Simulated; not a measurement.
**Question.** CsI (CsCl type, space group No. 221) is relaxed with DFT-PBEsol with PAW potentials. What lattice parameters of the conventional cell result?

**Answer.** a = 4.507 Å.

**Question.** Is it a metal or does it have a gap at this level?

**Answer.** A gap of 3.85 eV, indirect.

Measured, for comparison: gap (eV) 6.20 [temperature not stated; as given in arXiv:cond-mat/9809176] against 3.85. The calculation is for a static lattice.

Space group Pm-3m (CsCl type). The cell was relaxed with PBEsol under the symmetry of its start. Spin–orbit coupling is left out.

Potentials: the later of the program's two PAW sets.
